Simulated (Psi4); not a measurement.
# wB97X/aug-cc-pVDZ run of CH5N (methylamine)

Aim: the vertical electron affinity of CH5N (methylamine) at wB97X/aug-cc-pVDZ, from 2 runs. Input form: a Python script.

The results are computed with Psi4 1.11.

**Experimental background.**

From NIST CCCBDB, for the gas: dipole moment 1.31 D.

The results are compared with them further down.

### Step 1. Starting point

CH5N has 7 atoms, charge 0, and is taken as a singlet. As SMILES, `CN`. The coordinates come from a PBE0-D4/def2-TZVP relaxation.

Bond lengths: C1–N2 1.453 Å, C1–H3 1.100 Å, C1–H4 1.092 Å, C1–H5 1.092 Å, N2–H6 1.012 Å, N2–H7 1.012 Å. Angles: C1–N2–H6 110.6°, C1–N2–H7 110.6°, N2–C1–H3 115.4°, N2–C1–H4 109.4°, N2–C1–H5 109.4°, H6–N2–H7 106.7°, H3–C1–H4 107.7°, H3–C1–H5 107.7°, H4–C1–H5 106.9°.

### Step 2. Energy and forces at wB97X/aug-cc-pVDZ

File ch5n.xyz:

```xyz
7
CH5N
C     -0.473800    -0.138400    -0.281500
N      0.801600     0.390900     0.170500
H     -0.984400    -0.806400     0.427500
H     -0.327200    -0.690700    -1.212500
H     -1.150500     0.689300    -0.505500
H      1.448000    -0.360600     0.373500
H      0.686300     0.915800     1.027900
```

File run.py:

```python
import psi4

psi4.set_memory(1600000000)
psi4.set_num_threads(1)
psi4.set_output_file('psi4.out', False)

with open('ch5n.xyz') as f:
    atoms = ''.join(f.readlines()[2:])
m = psi4.geometry('0 1\n' + atoms + 'symmetry c1\nno_reorient\nno_com')

options = {'reference': 'rks', 'puream': True, 'e_convergence': 1e-09, 'd_convergence': 1e-08, 'scf_type': 'pk', 'dft_radial_points': 99, 'dft_spherical_points': 590}
psi4.set_options(options)

result, w = psi4.gradient("wb97x/aug-cc-pVDZ", molecule=m, return_wfn=True)
psi4.oeprop(w, "LOWDIN_CHARGES", "WIBERG_LOWDIN_INDICES", "QUADRUPOLE")
print('gradient / Eh bohr^-1')
print(result.np.round(6))
print(f'energy = {w.energy():.10f} Eh')
```

Command:

```console
$ python run.py
```

psi4.out:

```text
[...]
  Running in c1 symmetry.
[...]
  Nuclear repulsion =   42.140878598199343
[...]
  Multiplicity = 1
[...]
  Nalpha       = 9
  Nbeta        = 9
[...]
    Number of basis functions: 91
[...]
   @RKS iter   1:   -95.64129248218745   -3.78560e-01   7.06229e-03 ADIIS/DIIS
[...]
   @RKS iter  11:   -95.84291271079991   -9.62075e-12   4.41497e-09 DIIS
[...]
    Orbital Energies [Eh]
    ---------------------
    Doubly Occupied:
       1A    -14.390452     2A    -10.283432     3A     -1.009107
       4A     -0.784934     5A     -0.604233     6A     -0.551392
       7A     -0.511734     8A     -0.470687     9A     -0.344070
[...]
  @RKS Final Energy:   -95.84291271079991
   => Energetics <=
    Nuclear Repulsion Energy =             42.1408785981993432
    One-Electron Energy =                -211.7069263135543338
    Two-Electron Energy =                  83.3992095829638771
    DFT Exchange-Correlation Energy =      -9.6760745784088016
    Empirical Dispersion Energy =           0.0000000000000000
    VV10 Nonlocal Energy =                  0.0000000000000000
    Total Energy =                        -95.8429127107999079
[...]
  -Total Gradient:
     Atom            X                  Y                   Z
    ------   -----------------  -----------------  -----------------
       1        0.001838358564     0.000929263917     0.000433422379
       2       -0.001894404885    -0.001642030392     0.000842880509
       3        0.000864800653     0.001815070958    -0.002558098642
       4       -0.000743397952     0.001861755066     0.003432113339
       5        0.002274563887    -0.003179027013     0.000855837373
       6       -0.002065099030     0.001607098785    -0.000749709291
       7       -0.000270255637    -0.001394095182    -0.002247341718
[...]
 Multipole Moments:
 ------------------------------------------------------------------------------------
     Multipole            Electronic (a.u.)      Nuclear  (a.u.)        Total (a.u.)
 ------------------------------------------------------------------------------------
 L = 1.  Multiply by 2.5417464519 to convert [e a0] to [Debye]
 Dipole X            :         -4.7916712            4.6120656           -0.1796056
 Dipole Y            :         -3.4326741            3.1242842           -0.3083899
 Dipole Z            :          1.1192705           -0.7267887            0.3924818
 Magnitude           :                                                    0.5304757
 L = 2.  Multiply by 1.3450342976 to convert [e a0^2] to [Debye ang]
 Quadrupole XX       :        -49.4547335           38.6115017          -10.8432318
 Quadrupole XY       :        -11.8087351           10.4275232           -1.3812119
[...]
```

On the terminal:

```text
gradient / Eh bohr^-1
[[ 0.001838  0.000929  0.000433]
 [-0.001894 -0.001642  0.000843]
 [ 0.000865  0.001815 -0.002558]
 [-0.000743  0.001862  0.003432]
 [ 0.002275 -0.003179  0.000856]
 [-0.002065  0.001607 -0.00075 ]
 [-0.00027  -0.001394 -0.002247]]
energy = -95.8429127108 Eh
```

Wall time 19 s (1 thread of Intel Xeon 6975P-C (Granite Rapids), shared host); peak memory 0.96 GiB.

### Step 3. The doublet anion

File calc.py:

```python
import psi4

psi4.set_memory('1600 MB')
psi4.set_num_threads(1)
psi4.set_output_file('psi4.out', False)

geom = psi4.geometry("""
-1 2
C
N 1 1.452965
H 1 1.099826 2 115.35561
H 1 1.092377 3 107.73623 2 122.46097
H 1 1.092331 4 106.94629 3 -115.59514
H 2 1.011827 1 110.64771 5 -179.34126
H 2 1.011904 6 106.74206 1 120.44871
symmetry c1
no_reorient
no_com
""")

psi4.set_options({
    'basis': 'aug-cc-pVDZ',
    'reference': 'uks',
    'puream': True,
    'e_convergence': 1e-09,
    'd_convergence': 1e-08,
    'scf_type': 'pk',
    'dft_radial_points': 99,
    'dft_spherical_points': 590,
    'maxiter': 100,
})

E, wfn = psi4.gradient('wb97x', return_wfn=True)
print('gradient / Eh bohr^-1')
print(E.np.round(6))
print(f'energy = {wfn.energy():.10f} Eh')
```

Command:

```console
$ python calc.py
```

psi4.out:

```text
[...]
  Running in c1 symmetry.
[...]
  Nuclear repulsion =   42.140878594563347
[...]
  Multiplicity = 2
[...]
  Nalpha       = 10
  Nbeta        = 9
[...]
    Number of basis functions: 91
[...]
   @UKS iter   1:   -95.38784420454175   -1.25111e-01   9.05313e-03 ADIIS/DIIS
[...]
   @UKS iter  29:   -95.81017436855169   -4.89280e-11   4.71728e-09 DIIS
[...]
   @S^2 Observed:                7.505413528E-01
[...]
    Orbital Energies [Eh]
    ---------------------
    Alpha Occupied:
       1A    -14.250980     2A    -10.143603     3A     -0.870288
       4A     -0.646809     5A     -0.465411     6A     -0.412325
       7A     -0.373706     8A     -0.332861     9A     -0.206385
      10A      0.030121
    Alpha Virtual:
      11A      0.131822    12A      0.134233    13A      0.147309
      14A      0.175525    15A      0.216602    16A      0.258734
      17A      0.259080    18A      0.272929    19A      0.287968
      20A      0.302463    21A      0.320484    22A      0.375952
      23A      0.394318    24A      0.398147    25A      0.413103
[...]
  @UKS Final Energy:   -95.81017436855169
   => Energetics <=
    Nuclear Repulsion Energy =             42.1408785945633468
    One-Electron Energy =                -214.1725517623174824
    Two-Electron Energy =                  85.9049607676271023
    DFT Exchange-Correlation Energy =      -9.6834619684246430
    Empirical Dispersion Energy =           0.0000000000000000
    VV10 Nonlocal Energy =                  0.0000000000000000
    Total Energy =                        -95.8101743685516851
[...]
 Multipole Moments:
 ------------------------------------------------------------------------------------
     Multipole            Electronic (a.u.)      Nuclear  (a.u.)        Total (a.u.)
 ------------------------------------------------------------------------------------
 L = 1.  Multiply by 2.5417464519 to convert [e a0] to [Debye]
 Dipole X            :          0.0005203           -0.0001713            0.0003490
 Dipole Y            :         -2.1341723            0.6973995           -1.4367728
 Dipole Z            :          1.6331613           -1.1706393            0.4625220
 Magnitude           :                                                    1.5093850
[...]
  -Total Gradient:
     Atom            X                  Y                   Z
    ------   -----------------  -----------------  -----------------
       1        0.000041961162    -0.000983901369     0.001011458772
       2       -0.000063347330     0.006453941875    -0.001803700676
       3       -0.000009031097    -0.002788795870     0.000065520776
       4        0.004089289402     0.002010108325     0.001622001310
       5       -0.004114915246     0.002015702935     0.001633370683
       6        0.002334535417    -0.003366348181    -0.001269384928
       7       -0.002278507851    -0.003331936274    -0.001252804747
[...]
```

On the terminal:

```text
gradient / Eh bohr^-1
[[ 4.200e-05 -9.840e-04  1.011e-03]
 [-6.300e-05  6.454e-03 -1.804e-03]
 [-9.000e-06 -2.789e-03  6.600e-05]
 [ 4.089e-03  2.010e-03  1.622e-03]
 [-4.115e-03  2.016e-03  1.633e-03]
 [ 2.335e-03 -3.366e-03 -1.269e-03]
 [-2.279e-03 -3.332e-03 -1.253e-03]]
energy = -95.8101743686 Eh
```

Run time: 51 s. Hardware: 1 thread of Intel Xeon 6975P-C (Granite Rapids), shared host; peak memory 0.98 GiB.

### Step 4. What came out

Level: wB97X/aug-cc-pVDZ.

```
                                         quantity         value
                       singlet CH5N: total energy  -95.84291 Eh
                      singlet CH5N: dipole moment        1.35 D
                        singlet CH5N: HOMO energy      -9.36 eV
                        singlet CH5N: LUMO energy       1.18 eV
                      singlet CH5N: HOMO–LUMO gap      10.54 eV
           singlet CH5N: largest force on an atom    0.206 eV/Å
                      doublet anion: total energy  -95.81017 Eh
doublet anion: HOMO energy (highest over α and β)       0.82 eV
 doublet anion: LUMO energy (lowest over α and β)       3.59 eV
                              doublet anion: ⟨S²⟩         0.751
          doublet anion: largest force on an atom    0.345 eV/Å
vertical electron affinity (to the doublet anion)     -0.891 eV
```

In words: The anion lies 0.89 eV (20.5 kcal/mol) above the neutral: the electron isn't bound at this level, and such a value depends on the basis. At wB97X/aug-cc-pVDZ: The measured dipole moment is 1.31 D (NIST CCCBDB); the computed value is 0.04 D (2.9 %) too high. The HOMO (doublet anion) lies at positive energy, 0.82 eV; only total energies tell whether the electron is bound.
